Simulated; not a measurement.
## How well does each level of theory give the band gap of rutile GeO₂?

Reference value: 4.68 eV (measured, temperature not stated, not corrected to a static lattice, direct (forbidden), UV absorption; as tabulated in Mengle et al. (2019), arXiv:1905.10301).

| level (code) | value (eV) | cell (Å³/atom) |
|---|---|---|
| LDA+SOC | 1.81 (direct) | 9.23 |
| PBE+SOC | [?] | 9.23 |
| PBE-D3(BJ) | 1.41 | 9.58 |
| B3LYP (VWN-RPA form) | 4.07 (direct) | 9.23 |

**Question.** Complete the blanks.

**Answer.** 
- PBE+SOC, value (eV): 1.91 (direct)

Differences against the reference: LDA+SOC -2.87 eV, PBE+SOC -2.77 eV, PBE-D3(BJ) -3.27 eV, B3LYP (VWN-RPA form) -0.61 eV.

Of the ranked levels B3LYP (VWN-RPA form) (-0.61 eV) comes nearest. Farthest off among them: PBE-D3(BJ) (-3.27 eV). Of the ranked levels only B3LYP (VWN-RPA form) lands within 1 eV. All 4 levels lie below the reference.

Semilocal Kohn–Sham gaps run low as a rule, and all computed gaps are for a static lattice, while measured ones hold electron–phonon shifts unless said otherwise. Spin–orbit coupling is included only where a level's name says +SOC; with heavier elements it mostly lowers gaps and can invert bands.  PBE-D3(BJ): the gap is read on the k mesh or supercell of the run alone and can be too large. Values are at the measured cell (atoms relaxed with PBEsol); PBE-D3(BJ) at the level's own relaxed cell. Cutoffs and k meshes differ between the levels. The program's density-functional and Hartree–Fock values are scalar-relativistic unless marked +SOC, with PAW data made under PBE.

Differences are worked out from the printed values.
